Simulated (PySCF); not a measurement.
# PN: electronic excitations at several levels of theory

Aim: compute the electronic excitations of PN (`N#P`) at several levels, and see how far they spread and what each costs.

The runs use PySCF 2.14.0, with density-fitted response routines of our own; the level of theory stands in each step. All values are computed, except where a source is named. Atoms are numbered from 0 throughout.

**Experimental background.**

From NIST CCCBDB Release 22 (SRD 101), experimental dipoles, for the gas: dipole moment 2.751 D.

Huber, Herzberg, Constants of Diatomic Molecules, NIST Chemistry WebBook reports, for the gas: excitation to A 1Pi 4.9353 eV.

The runs below are set against these values where they give the same quantity.

## 1. The starting structure

2 atoms, charge 0, multiplicity 1; geometry from: GFN2-xTB.

Bonds of the start (Å): N0–P1 1.46.

## 2. Geometry optimisation at PBE0-D3(BJ)/def2-SVP

The job: settings as JSON, then the geometry in Å.

```
{"job": {"xc": "PBE0", "basis": "def2-SVP", "d3": "d3bj", "grid": 1, "kind": "geom"}, "charge": 0, "multiplicity": 1}
N      0.731840    -0.005860    -0.005590
P     -0.726330     0.008400    -0.022700
```

Standard output:

```text
step   0  E = -395.71149922  max force = 0.046585
step   1  E = -395.71277385  max force = 0.005102
step   2  E = -395.71279049  max force = 0.000411
step   3  E = -395.71279056  max force = 0.000004
optimisation converged
```

Run time: 1.8 s. Hardware: 1 thread, shared host.

The steps of the relaxation:

```csv
step,energy from step 0 (eV),largest force component (eV/Å)
0,0.0000,2.3955
1,-0.0347,0.2624
2,-0.0351,0.0211
3,-0.0351,0.0002
```

The bond:

```csv
bond,before (Å),after (Å),change (Å)
N0–P1,1.458,1.489,+0.030
```

The next job starts from the end point, and lists it.

```csv
at the end point,value
point group (found at 0.08 Å tolerance),C∞v
"rotational constants (GHz, main isotopes)","23.649, 23.649"
dipole moment (D),2.54
```

## 3. TDDFT and polarisability: CAM-B3LYP/def2-SVPD

The job: settings as JSON, then the geometry in Å.

```
{"job": {"kind": "uv", "xc": "CAM-B3LYP", "basis": "def2-SVPD", "ip": true}, "charge": 0, "multiplicity": 1}
N      0.746977    -0.006108    -0.005302
P     -0.741467     0.008648    -0.022988
```

Method: TDDFT CAM-B3LYP/def2-SVPD, vertical, gas phase, core orbitals frozen in the response.

Standard output:

```text
coarse grid: 2688 points
cycle   1  E = -395.7871786520  dE =  2.673e-02  |g| = 4.792e-01  |ddm| = 1.746e+00
cycle   2  E = -395.5098825969  dE =  2.773e-01  |g| = 1.132e+00  |ddm| = 1.348e+00
cycle   3  E = -395.8524327781  dE = -3.426e-01  |g| = 2.739e-02  |ddm| = 9.558e-01
cycle   4  E = -395.8526118527  dE = -1.791e-04  |g| = 1.115e-02  |ddm| = 6.028e-02
cycle   5  E = -395.8526448039  dE = -3.295e-05  |g| = 2.633e-03  |ddm| = 1.287e-02
cycle   6  E = -395.8526469172  dE = -2.113e-06  |g| = 4.008e-04  |ddm| = 4.619e-03
final grid: 22920 points
cycle   7  E = -395.8966678714  dE = -1.317e-06  |g| = 5.177e-04  |ddm| = 5.278e-03
cycle   8  E = -395.8966676721  dE =  1.994e-07  |g| = 1.047e-03  |ddm| = 1.443e-03
cycle   9  E = -395.8966679332  dE = -2.611e-07  |g| = 8.995e-05  |ddm| = 8.295e-04
cycle  10  E = -395.8966679353  dE = -2.127e-09  |g| = 7.592e-06  |ddm| = 1.356e-04
cycle  11  E = -395.8966679354  dE = -2.376e-11  |g| = 1.481e-06  |ddm| = 1.701e-05
converged SCF energy = -395.8966679354

Static polarisability (au): isotropic 25.856, principal 21.672 21.672 34.225

Singlet excitations
state   eV       nm        f      main configurations
  1   4.6577    266.2   0.00000   H-1->L 0.50, H-2->L+1 0.50
  2   5.1162    242.3   0.00000   H-2->L+1 0.50, H-1->L 0.50
  3   5.1162    242.3   0.00000   H-1->L+1 0.50, H-2->L 0.50
  4   5.2138    237.8   0.00265   H->L 0.98
  5   5.2138    237.8   0.00265   H->L+1 0.98
  6   8.1046    153.0   0.12348   H-1->L+1 0.33, H-2->L 0.33, H->L+3 0.20
  7   9.1449    135.6   0.06791   H-1->L+2 0.71, H-1->L+3 0.25
  8   9.1449    135.6   0.06791   H-2->L+2 0.71, H-2->L+3 0.25
  9   9.6644    128.3   0.13860   H->L+2 0.88
 10   9.9182    125.0   0.05069   H-1->L+3 0.67, H-1->L+2 0.28

Triplet excitations (Tamm-Dancoff, eV): 3.4987 3.9889 3.9889 4.1045
Vertical ionisation energy (delta-SCF) = 11.9233 eV
Vertical electron affinity (delta-SCF) = -0.2148 eV
```

Run time: 6.3 s. Hardware: 1 thread, shared host.

The orbitals next to the gap, with their largest atomic shares:

```csv
orbital,eV,atoms
HOMO−3,-15.23,"P1 68 %, N0 32 %"
HOMO−2,-10.82,"N0 56 %, P1 44 %"
HOMO−1,-10.82,"N0 56 %, P1 44 %"
HOMO,-10.72,"N0 65 %, P1 35 %"
LUMO,-1.07,"P1 64 %, N0 36 %"
LUMO+1,-1.07,"P1 64 %, N0 36 %"
LUMO+2,2.09,"P1 84 %, N0 16 %"
```

With each of the 10 states as a Gaussian band of 0.4 eV half-width at 1/e, the curve within the window shown has maxima at 237 nm (ε 210), 153 nm (ε 5,000), 129 nm (ε 8,100) L/(mol cm). Beyond the last state computed it falls off for lack of states. The curve at chosen wavelengths:

```
 nm  ε (L/mol/cm)
121          1999
128          8010
136          6186
143          1978
150          4439
158          3125
165           505
173            17
180             0
187             0
195             0
202             1
209             9
217            48
224           116
231           188
239           213
246           175
253           113
261            54
268            24
276             8
283             3
290             1
298             0
305             0
```

Ground-state properties from the same run:

```csv
property,computed,measured
dipole moment (D),2.98,2.75
polarisability (Å³),3.83,–
HOMO–LUMO gap (eV),9.65,–
−ε(HOMO) (eV),10.72,–
```

Measured: gas; NIST CCCBDB Release 22 (SRD 101), experimental dipoles.

Measured excitation energies, for comparison:

```csv
state,eV,kind
A 1Pi,4.94,"Te (adiabatic, minimum to minimum, no zero-point energy)"
```

Sources: gas; Huber, Herzberg, Constants of Diatomic Molecules, NIST Chemistry WebBook.

## 4. Ultraviolet spectrum: wB97X-D/def2-SVPD

The job: settings as JSON, then the geometry in Å.

```
{"job": {"kind": "uv", "xc": "wB97X-D", "basis": "def2-SVPD", "ip": true}, "charge": 0, "multiplicity": 1}
N      0.746977    -0.006108    -0.005302
P     -0.741467     0.008648    -0.022988
```

With the program's defaults for keys left out, this is: TDDFT wB97X-D/def2-SVPD, vertical, gas phase, core orbitals frozen in the response.

Standard output:

```text
coarse grid: 2688 points
cycle   1  E = -395.7874494904  dE = -1.717e-02  |g| = 4.328e-01  |ddm| = 1.723e+00
cycle   2  E = -395.6341349622  dE =  1.533e-01  |g| = 8.994e-01  |ddm| = 1.086e+00
cycle   3  E = -395.8407622840  dE = -2.066e-01  |g| = 2.651e-02  |ddm| = 7.134e-01
cycle   4  E = -395.8409287494  dE = -1.665e-04  |g| = 9.352e-03  |ddm| = 5.465e-02
cycle   5  E = -395.8409549404  dE = -2.619e-05  |g| = 1.731e-03  |ddm| = 1.220e-02
cycle   6  E = -395.8409561925  dE = -1.252e-06  |g| = 3.273e-04  |ddm| = 4.131e-03
final grid: 22920 points
cycle   7  E = -395.8858228367  dE = -1.232e-05  |g| = 2.406e-03  |ddm| = 2.257e-02
cycle   8  E = -395.8858196011  dE =  3.236e-06  |g| = 4.433e-03  |ddm| = 7.326e-03
cycle   9  E = -395.8858243312  dE = -4.730e-06  |g| = 2.936e-04  |ddm| = 3.347e-03
cycle  10  E = -395.8858243556  dE = -2.440e-08  |g| = 8.161e-05  |ddm| = 5.962e-04
cycle  11  E = -395.8858243576  dE = -1.970e-09  |g| = 1.834e-05  |ddm| = 1.942e-04
cycle  12  E = -395.8858243577  dE = -1.154e-10  |g| = 1.893e-06  |ddm| = 4.958e-05
converged SCF energy = -395.8858243577

Static polarisability (au): isotropic 26.250, principal 22.076 22.076 34.599

Singlet excitations
state   eV       nm        f      main configurations
  1   4.7271    262.3   0.00000   H-1->L+1 0.39, H-2->L 0.39, H-1->L 0.11
  2   5.1931    238.7   0.00000   H-2->L 0.49, H-1->L+1 0.49
  3   5.1931    238.7   0.00000   H-2->L+1 0.49, H-1->L 0.49
  4   5.1975    238.5   0.00300   H->L+1 0.57, H->L 0.42
  5   5.1975    238.5   0.00300   H->L 0.57, H->L+1 0.42
  6   8.1461    152.2   0.12732   H-1->L 0.26, H-2->L+1 0.26, H->L+2 0.18
  7   9.2672    133.8   0.06769   H-1->L+2 0.76, H-2->L+2 0.12
  8   9.2672    133.8   0.06769   H-2->L+2 0.76, H-1->L+2 0.12
  9   9.8598    125.7   0.24374   H->L+2 0.80
 10  10.2127    121.4   0.08592   H-1->L+3 0.81, H-1->L+2 0.10

Triplet excitations (Tamm-Dancoff, eV): 3.6217 4.1553 4.1553 4.1619
Vertical ionisation energy (delta-SCF) = 11.9372 eV
Vertical electron affinity (delta-SCF) = -0.2206 eV
```

It took 5.5 s on 1 thread, shared host.

In short: HOMO -11.28 eV, LUMO -0.51 eV; lowest singlet 4.73 eV.

## 5. TDDFT and polarisability: LC-wPBE/def2-SVPD

The job: settings as JSON, then the geometry in Å.

```
{"job": {"kind": "uv", "xc": "LC-wPBE", "basis": "def2-SVPD", "ip": true}, "charge": 0, "multiplicity": 1}
N      0.746977    -0.006108    -0.005302
P     -0.741467     0.008648    -0.022988
```

Level: TDDFT LC-wPBE/def2-SVPD, vertical, gas phase, core orbitals frozen in the response.

Standard output:

```text
coarse grid: 2688 points
cycle   1  E = -395.6506745576  dE = -5.692e-02  |g| = 4.181e-01  |ddm| = 1.747e+00
cycle   2  E = -395.5694558465  dE =  8.122e-02  |g| = 7.292e-01  |ddm| = 9.355e-01
cycle   3  E = -395.6990253385  dE = -1.296e-01  |g| = 2.562e-02  |ddm| = 5.907e-01
cycle   4  E = -395.6992156787  dE = -1.903e-04  |g| = 8.011e-03  |ddm| = 5.835e-02
cycle   5  E = -395.6992420014  dE = -2.632e-05  |g| = 1.149e-03  |ddm| = 1.721e-02
cycle   6  E = -395.6992430891  dE = -1.088e-06  |g| = 3.041e-04  |ddm| = 4.210e-03
final grid: 22920 points
cycle   7  E = -395.7557023685  dE = -2.779e-06  |g| = 4.389e-03  |ddm| = 2.030e-02
cycle   8  E = -395.7556955044  dE =  6.864e-06  |g| = 7.621e-03  |ddm| = 8.611e-03
cycle   9  E = -395.7557079334  dE = -1.243e-05  |g| = 1.407e-04  |ddm| = 5.650e-03
cycle  10  E = -395.7557079395  dE = -6.088e-09  |g| = 6.270e-05  |ddm| = 3.853e-04
cycle  11  E = -395.7557079408  dE = -1.250e-09  |g| = 8.459e-06  |ddm| = 1.144e-04
cycle  12  E = -395.7557079408  dE = -3.280e-11  |g| = 1.217e-06  |ddm| = 2.326e-05
converged SCF energy = -395.7557079408

Static polarisability (au): isotropic 25.777, principal 21.748 21.748 33.834

Singlet excitations
state   eV       nm        f      main configurations
  1   4.6621    265.9   0.00000   H-1->L 0.49, H-2->L+1 0.49
  2   5.1947    238.7   0.00000   H-2->L+1 0.48, H-1->L 0.48
  3   5.1947    238.7   0.00000   H-2->L 0.48, H-1->L+1 0.48
  4   5.2974    234.0   0.00325   H->L 0.97
  5   5.2974    234.0   0.00325   H->L+1 0.97
  6   8.2768    149.8   0.15641   H-1->L+1 0.35, H-2->L 0.35, H->L+3 0.20
  7   9.4881    130.7   0.06745   H-1->L+2 0.41, H-1->L+3 0.40
  8   9.4881    130.7   0.06744   H-2->L+2 0.41, H-2->L+3 0.40
  9  10.1381    122.3   0.31563   H->L+2 0.71, H->L+3 0.12
 10  10.5785    117.2   0.12436   H-2->L+2 0.33, H-3->L 0.24, H-2->L+3 0.21

Triplet excitations (Tamm-Dancoff, eV): 3.4346 3.9452 3.9452 4.1111
Vertical ionisation energy (delta-SCF) = 11.9637 eV
```

Wall time 6.3 s (1 thread, shared host).

In short: HOMO -12.13 eV, LUMO 0.06 eV; lowest singlet 4.66 eV.

## 6. TDDFT and polarisability: PBE0/6-31G*

The job: settings as JSON, then the geometry in Å.

```
{"job": {"kind": "uv", "xc": "PBE0", "basis": "6-31G*"}, "charge": 0, "multiplicity": 1}
N      0.746977    -0.006108    -0.005302
P     -0.741467     0.008648    -0.022988
```

Method: TDDFT PBE0/6-31G*, vertical, gas phase, core orbitals frozen in the response.

Standard output:

```text
coarse grid: 2688 points
cycle   1  E = -395.7908524265  dE =  1.240e-01  |g| = 5.160e-01  |ddm| = 1.851e+00
cycle   2  E = -395.1456749013  dE =  6.452e-01  |g| = 1.517e+00  |ddm| = 1.646e+00
cycle   3  E = -395.8681708215  dE = -7.225e-01  |g| = 2.298e-02  |ddm| = 1.291e+00
cycle   4  E = -395.8683410410  dE = -1.702e-04  |g| = 8.098e-03  |ddm| = 3.677e-02
cycle   5  E = -395.8683582290  dE = -1.719e-05  |g| = 2.849e-03  |ddm| = 7.889e-03
cycle   6  E = -395.8683602964  dE = -2.067e-06  |g| = 7.749e-04  |ddm| = 2.421e-03
final grid: 22920 points
cycle   7  E = -395.8440159744  dE =  5.305e-06  |g| = 6.510e-03  |ddm| = 9.695e-03
cycle   8  E = -395.8439154056  dE =  1.006e-04  |g| = 2.083e-02  |ddm| = 1.904e-02
cycle   9  E = -395.8440266428  dE = -1.112e-04  |g| = 2.373e-04  |ddm| = 1.474e-02
cycle  10  E = -395.8440266606  dE = -1.778e-08  |g| = 2.112e-05  |ddm| = 2.536e-04
cycle  11  E = -395.8440266607  dE = -6.753e-11  |g| = 1.283e-05  |ddm| = 2.377e-05
converged SCF energy = -395.8440266607

Static polarisability (au): isotropic 20.079, principal 15.083 15.083 30.071

Singlet excitations
state   eV       nm        f      main configurations
  1   4.8752    254.3   0.00000   H-1->L 0.50, H-2->L+1 0.50
  2   5.1747    239.6   0.00261   H->L 0.99
  3   5.1747    239.6   0.00261   H->L+1 0.99
  4   5.3610    231.3   0.00000   H-2->L+1 0.49, H-1->L 0.49
  5   5.3610    231.3   0.00000   H-2->L 0.49, H-1->L+1 0.49
  6   8.3734    148.1   0.05446   H->L+2 0.45, H-1->L+1 0.27, H-2->L 0.27
  7   9.5316    130.1   0.03865   H-2->L+2 0.93
  8   9.5316    130.1   0.03865   H-1->L+2 0.93
  9  10.8099    114.7   0.87371   H->L+2 0.53, H-2->L 0.20, H-1->L+1 0.20
 10  11.2079    110.6   0.37854   H-3->L+1 0.92

Triplet excitations (Tamm-Dancoff, eV): 3.5324 3.9690 3.9690 4.0682
```

Run time: 0.9 s. Hardware: 1 thread, shared host.

Key values: HOMO -9.16 eV, LUMO -2.06 eV; lowest singlet 4.88 eV.

## 7. Ultraviolet spectrum: PBE0/def2-SVP

The job: settings as JSON, then the geometry in Å.

```
{"job": {"kind": "uv", "xc": "PBE0", "basis": "def2-SVP"}, "charge": 0, "multiplicity": 1}
N      0.746977    -0.006108    -0.005302
P     -0.741467     0.008648    -0.022988
```

With the program's defaults for keys left out, this is: TDDFT PBE0/def2-SVP, vertical, gas phase, core orbitals frozen in the response.

Standard output:

```text
coarse grid: 2688 points
cycle   1  E = -395.5874749108  dE =  1.107e-01  |g| = 5.348e-01  |ddm| = 1.814e+00
cycle   2  E = -394.8805874778  dE =  7.069e-01  |g| = 1.585e+00  |ddm| = 1.829e+00
cycle   3  E = -395.6703701614  dE = -7.898e-01  |g| = 2.471e-02  |ddm| = 1.457e+00
cycle   4  E = -395.6705588681  dE = -1.887e-04  |g| = 1.044e-02  |ddm| = 4.939e-02
cycle   5  E = -395.6705881444  dE = -2.928e-05  |g| = 3.323e-03  |ddm| = 1.035e-02
cycle   6  E = -395.6705909703  dE = -2.826e-06  |g| = 8.933e-04  |ddm| = 2.966e-03
final grid: 22920 points
cycle   7  E = -395.7120611809  dE =  2.976e-06  |g| = 5.307e-03  |ddm| = 1.064e-02
cycle   8  E = -395.7119947146  dE =  6.647e-05  |g| = 1.694e-02  |ddm| = 1.588e-02
cycle   9  E = -395.7120682016  dE = -7.349e-05  |g| = 2.793e-04  |ddm| = 1.235e-02
cycle  10  E = -395.7120682246  dE = -2.298e-08  |g| = 1.611e-05  |ddm| = 2.991e-04
cycle  11  E = -395.7120682246  dE = -6.241e-11  |g| = 8.289e-06  |ddm| = 2.138e-05
converged SCF energy = -395.7120682246

Static polarisability (au): isotropic 19.875, principal 15.018 15.018 29.589

Singlet excitations
state   eV       nm        f      main configurations
  1   4.8990    253.1   0.00000   H-1->L 0.50, H-2->L+1 0.50
  2   5.1728    239.7   0.00168   H->L 0.99
  3   5.1728    239.7   0.00168   H->L+1 0.99
  4   5.3860    230.2   0.00000   H-2->L+1 0.50, H-1->L 0.50
  5   5.3861    230.2   0.00000   H-1->L+1 0.50, H-2->L 0.50
  6   8.4887    146.1   0.09840   H->L+2 0.37, H-2->L 0.30, H-1->L+1 0.30
  7   9.9605    124.5   0.01598   H-1->L+2 0.84, H-3->L+1 0.15
  8   9.9605    124.5   0.01598   H-2->L+2 0.84, H-3->L 0.15
  9  11.1626    111.1   0.38916   H-3->L+1 0.81, H-1->L+2 0.15
 10  11.1626    111.1   0.38916   H-3->L 0.81, H-2->L+2 0.15

Triplet excitations (Tamm-Dancoff, eV): 3.5448 3.9495 3.9495 4.0808
```

Run time: 0.8 s. Hardware: 1 thread, shared host.

In short: HOMO -9.16 eV, LUMO -2.06 eV; lowest singlet 4.90 eV.

## 8. TDDFT and polarisability: PBE0/def2-TZVP

The job: settings as JSON, then the geometry in Å.

```
{"job": {"kind": "uv", "xc": "PBE0", "basis": "def2-TZVP"}, "charge": 0, "multiplicity": 1}
N      0.746977    -0.006108    -0.005302
P     -0.741467     0.008648    -0.022988
```

Level: TDDFT PBE0/def2-TZVP, vertical, gas phase, core orbitals frozen in the response.

Standard output:

```text
coarse grid: 2688 points
cycle   1  E = -395.8145131646  dE =  1.187e-01  |g| = 5.581e-01  |ddm| = 1.467e+00
cycle   2  E = -395.0517543994  dE =  7.628e-01  |g| = 1.679e+00  |ddm| = 1.377e+00
cycle   3  E = -395.8992427289  dE = -8.475e-01  |g| = 3.470e-02  |ddm| = 1.076e+00
cycle   4  E = -395.8995779785  dE = -3.352e-04  |g| = 1.418e-02  |ddm| = 4.829e-02
cycle   5  E = -395.8996211605  dE = -4.318e-05  |g| = 3.916e-03  |ddm| = 9.460e-03
cycle   6  E = -395.8996249791  dE = -3.819e-06  |g| = 9.307e-04  |ddm| = 2.868e-03
final grid: 22920 points
cycle   7  E = -395.8983526745  dE = -7.639e-07  |g| = 5.691e-03  |ddm| = 1.240e-02
cycle   8  E = -395.8982913122  dE =  6.136e-05  |g| = 1.682e-02  |ddm| = 1.124e-02
cycle   9  E = -395.8983591141  dE = -6.780e-05  |g| = 1.076e-03  |ddm| = 9.117e-03
cycle  10  E = -395.8983593939  dE = -2.798e-07  |g| = 6.168e-05  |ddm| = 6.083e-04
cycle  11  E = -395.8983593948  dE = -9.268e-10  |g| = 1.620e-05  |ddm| = 5.986e-05
converged SCF energy = -395.8983593948

Static polarisability (au): isotropic 24.007, principal 18.918 18.918 34.185

Singlet excitations
state   eV       nm        f      main configurations
  1   4.7233    262.5   0.00000   H-1->L 0.50, H-2->L+1 0.50
  2   5.0222    246.9   0.00230   H->L 0.72, H->L+1 0.27
  3   5.0222    246.9   0.00230   H->L+1 0.72, H->L 0.27
  4   5.1450    241.0   0.00000   H-2->L+1 0.44, H-1->L 0.44
  5   5.1450    241.0   0.00000   H-1->L+1 0.44, H-2->L 0.44
  6   7.8524    157.9   0.06913   H->L+2 0.38, H-2->L 0.30, H-1->L+1 0.30
  7   9.0752    136.6   0.02379   H-2->L+2 0.95
  8   9.0752    136.6   0.02379   H-1->L+2 0.95
  9  10.1984    121.6   1.00036   H->L+2 0.60, H-2->L 0.16, H-1->L+1 0.16
 10  10.7168    115.7   0.17171   H-3->L+1 0.85

Triplet excitations (Tamm-Dancoff, eV): 3.4412 3.8684 3.8684 3.9300
```

Wall time 1.5 s (1 thread, shared host).

This run: HOMO -9.26 eV, LUMO -2.35 eV; lowest singlet 4.72 eV.

## 9. Ultraviolet spectrum: PBE0/aug-cc-pVDZ

The job: settings as JSON, then the geometry in Å.

```
{"job": {"kind": "uv", "xc": "PBE0", "basis": "aug-cc-pVDZ"}, "charge": 0, "multiplicity": 1}
N      0.746977    -0.006108    -0.005302
P     -0.741467     0.008648    -0.022988
```

With the program's defaults for keys left out, this is: TDDFT PBE0/aug-cc-pVDZ, vertical, gas phase, core orbitals frozen in the response.

Standard output:

```text
coarse grid: 2688 points
cycle   1  E = -395.7921507737  dE =  1.229e-01  |g| = 5.013e-01  |ddm| = 3.007e+00
cycle   2  E = -395.1367095673  dE =  6.554e-01  |g| = 1.540e+00  |ddm| = 2.473e+00
cycle   3  E = -395.8652961799  dE = -7.286e-01  |g| = 2.167e-02  |ddm| = 1.919e+00
cycle   4  E = -395.8654160970  dE = -1.199e-04  |g| = 1.215e-02  |ddm| = 7.500e-02
cycle   5  E = -395.8654559992  dE = -3.990e-05  |g| = 3.953e-03  |ddm| = 1.965e-02
cycle   6  E = -395.8654601547  dE = -4.155e-06  |g| = 8.208e-04  |ddm| = 5.518e-03
final grid: 22920 points
cycle   7  E = -395.8743739956  dE =  3.855e-06  |g| = 5.889e-03  |ddm| = 2.759e-02
cycle   8  E = -395.8742920024  dE =  8.199e-05  |g| = 1.890e-02  |ddm| = 2.808e-02
cycle   9  E = -395.8743826109  dE = -9.061e-05  |g| = 2.137e-04  |ddm| = 2.139e-02
cycle  10  E = -395.8743826253  dE = -1.441e-08  |g| = 1.972e-05  |ddm| = 3.619e-04
cycle  11  E = -395.8743826253  dE = -7.662e-11  |g| = 1.158e-05  |ddm| = 4.512e-05
converged SCF energy = -395.8743826253

Static polarisability (au): isotropic 27.625, principal 23.286 23.286 36.302

Singlet excitations
state   eV       nm        f      main configurations
  1   4.8100    257.8   0.00000   H-1->L 0.50, H-2->L+1 0.50
  2   5.1426    241.1   0.00363   H->L 0.99
  3   5.1426    241.1   0.00363   H->L+1 0.99
  4   5.2566    235.9   0.00000   H-2->L+1 0.50, H-1->L 0.50
  5   5.2566    235.9   0.00000   H-1->L+1 0.50, H-2->L 0.50
  6   7.8870    157.2   0.05864   H->L+2 0.33, H-1->L+1 0.28, H-2->L 0.28
  7   8.7291    142.0   0.07149   H-1->L+2 0.94
  8   8.7291    142.0   0.07149   H-2->L+2 0.94
  9   8.9607    138.4   0.19600   H->L+2 0.44, H->L+3 0.37
 10   9.1853    135.0   0.06158   H-1->L+3 0.97

Triplet excitations (Tamm-Dancoff, eV): 3.5230 3.9791 3.9791 4.0315
```

Wall time 1.2 s (1 thread, shared host).

Key values: HOMO -9.37 eV, LUMO -2.38 eV; lowest singlet 4.81 eV.

## 10. TDDFT and polarisability: PBE0/aug-cc-pVTZ

The job: settings as JSON, then the geometry in Å.

```
{"job": {"kind": "uv", "xc": "PBE0", "basis": "aug-cc-pVTZ"}, "charge": 0, "multiplicity": 1}
N      0.746977    -0.006108    -0.005302
P     -0.741467     0.008648    -0.022988
```

Method: TDDFT PBE0/aug-cc-pVTZ, vertical, gas phase, core orbitals frozen in the response.

Standard output:

```text
coarse grid: 2688 points
cycle   1  E = -395.8109963553  dE =  1.207e-01  |g| = 5.416e-01  |ddm| = 2.552e+00
cycle   2  E = -395.0620136118  dE =  7.490e-01  |g| = 1.659e+00  |ddm| = 2.199e+00
cycle   3  E = -395.8932476074  dE = -8.312e-01  |g| = 2.513e-02  |ddm| = 1.741e+00
cycle   4  E = -395.8934089008  dE = -1.613e-04  |g| = 1.381e-02  |ddm| = 5.343e-02
cycle   5  E = -395.8934548846  dE = -4.598e-05  |g| = 4.127e-03  |ddm| = 1.262e-02
cycle   6  E = -395.8934592849  dE = -4.400e-06  |g| = 8.877e-04  |ddm| = 4.262e-03
final grid: 22920 points
cycle   7  E = -395.9000823316  dE = -8.011e-08  |g| = 5.734e-03  |ddm| = 2.893e-02
cycle   8  E = -395.9000158541  dE =  6.648e-05  |g| = 1.744e-02  |ddm| = 2.252e-02
cycle   9  E = -395.9000893275  dE = -7.347e-05  |g| = 8.618e-04  |ddm| = 1.769e-02
cycle  10  E = -395.9000895168  dE = -1.893e-07  |g| = 6.794e-05  |ddm| = 8.478e-04
cycle  11  E = -395.9000895180  dE = -1.196e-09  |g| = 1.495e-05  |ddm| = 1.026e-04
cycle  12  E = -395.9000895180  dE = -5.986e-11  |g| = 8.428e-07  |ddm| = 1.853e-05
converged SCF energy = -395.9000895180

Static polarisability (au): isotropic 28.120, principal 23.967 23.967 36.426

Singlet excitations
state   eV       nm        f      main configurations
  1   4.7326    262.0   0.00000   H-1->L 0.49, H-2->L+1 0.49
  2   5.0367    246.2   0.00347   H->L 0.99
  3   5.0367    246.2   0.00347   H->L+1 0.99
  4   5.1493    240.8   0.00000   H-1->L+1 0.50, H-2->L 0.50
  5   5.1493    240.8   0.00000   H-2->L+1 0.50, H-1->L 0.50
  6   7.7277    160.4   0.05970   H->L+2 0.32, H-2->L 0.28, H-1->L+1 0.28
  7   8.5932    144.3   0.06831   H-1->L+2 0.92
  8   8.5932    144.3   0.06831   H-2->L+2 0.92
  9   8.8299    140.4   0.15544   H->L+3 0.47, H->L+2 0.37
 10   9.0450    137.1   0.05904   H-1->L+3 0.93

Triplet excitations (Tamm-Dancoff, eV): 3.4560 3.8970 3.8970 3.9413
```

Run time: 2.3 s. Hardware: 1 thread, shared host.

In short: HOMO -9.33 eV, LUMO -2.44 eV; lowest singlet 4.73 eV.

[end of part 1 of 2]
